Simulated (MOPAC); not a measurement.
# C6H10 (3-methylcyclopentene) at PM6-DH+

We compute a structure relaxation of C6H10 (3-methylcyclopentene). 

The calculation is run with MOPAC 23.2.5.

2 further runs of the same task are left out: 2 set aside as unsound or not needed.

## 1. The structure to begin with

C6H10 has 16 atoms, charge 0, and is taken as a singlet. SMILES: `CC1C=CCC1`. All atoms were displaced at random from a relaxed shape. The run starts from this shape.

Bond lengths: C1–C2 1.556 Å, C2–C3 1.510 Å, C3–C4 1.311 Å, C4–C5 1.488 Å, C2–C6 1.540 Å, C5–C6 1.525 Å, C1–H7 1.083 Å, C1–H8 1.060 Å, C1–H9 1.093 Å, C2–H10 1.082 Å, C3–H11 1.080 Å, C4–H12 1.092 Å, C5–H13 1.104 Å, C5–H14 1.141 Å, C6–H15 1.080 Å, C6–H16 1.063 Å. Some angles: C1–C2–C3 109.9°, C1–C2–C6 112.3°, C3–C2–C6 103.7°, C2–C3–C4 112.2°, C3–C4–C5 112.6°, C4–C5–C6 104.9°, C2–C6–C5 106.4°, C1–C2–H10 108.3°, C3–C2–H10 110.8°, C6–C2–H10 111.7°.

## 2. A structure relaxation at PM6-DH+

job.mop reads:

```
PM6-DH+ GNORM=0.02 PRECISE CYCLES=300 DISP GRADIENTS AUX(PRECISION=6) T=10M THREADS=1
3-methylcyclopentene

C     -0.531029    -0.443356     1.802893
C      0.392059     0.214799     0.736667
C      1.029178    -0.852214    -0.121539
C      0.659529    -0.764860    -1.376696
C     -0.242395     0.391889    -1.628207
C     -0.396702     1.071427    -0.271572
H      0.047170    -1.068973     2.470817
H     -1.283909    -1.016595     1.324199
H     -1.007138     0.348243     2.387507
H      1.147044     0.794610     1.251241
H      1.669057    -1.602053     0.319545
H      0.993738    -1.416957    -2.186439
H      0.157897     1.057608    -2.412402
H     -1.249466     0.020089    -2.015656
H      0.007638     2.072637    -0.300344
H     -1.422291     1.152477    -0.003907
```

The run is started by

```console
mopac job.mop
```

Q: Predict the results. Wanted: total energy at the end; dipole moment; HOMO energy; LUMO energy; HOMO–LUMO gap; dispersion energy; heat of formation.

**Answer.** As computed:

At PM6-DH+:

```
               quantity          value
total energy at the end   -32.00081 Eh
          dipole moment         0.43 D
            HOMO energy       -9.47 eV
            LUMO energy        1.41 eV
          HOMO–LUMO gap       10.89 eV
      dispersion energy   -4.10 kJ/mol
      heat of formation  -2.2 kcal/mol
```

At the final geometry: Bond lengths: C1–C2 1.527 Å, C2–C3 1.518 Å, C3–C4 1.338 Å, C4–C5 1.509 Å, C2–C6 1.559 Å, C5–C6 1.549 Å, C1–H7 1.096 Å, C1–H8 1.097 Å, C1–H9 1.095 Å, C2–H10 1.116 Å, C3–H11 1.076 Å, C4–H12 1.077 Å, C5–H13 1.104 Å, C5–H14 1.104 Å, C6–H15 1.100 Å, C6–H16 1.101 Å. Some angles: C1–C2–C3 111.9°, C1–C2–C6 112.9°, C3–C2–C6 104.3°, C2–C3–C4 112.3°, C3–C4–C5 112.3°, C4–C5–C6 104.9°, C2–C6–C5 106.2°, C1–C2–H10 109.1°, C3–C2–H10 109.1°, C6–C2–H10 109.5°. The optimisation took 54 steps and changed the energy by -0.197 eV. The measured heat of formation at 298 K is 1.8 kcal/mol (CRC Handbook of Chemistry and Physics); the method is off by -3.9 kcal/mol.

**Sources of the measured values.**

From CRC Handbook of Chemistry and Physics, for the gas at 298.15 K: heat of formation 1.8 kcal/mol.

Run time: the MOPAC run behind this (16 atoms in its input) took 0.28 s (wall time) on one thread of Arm Neoverse N1. The host was shared with other jobs, which can slow a run.
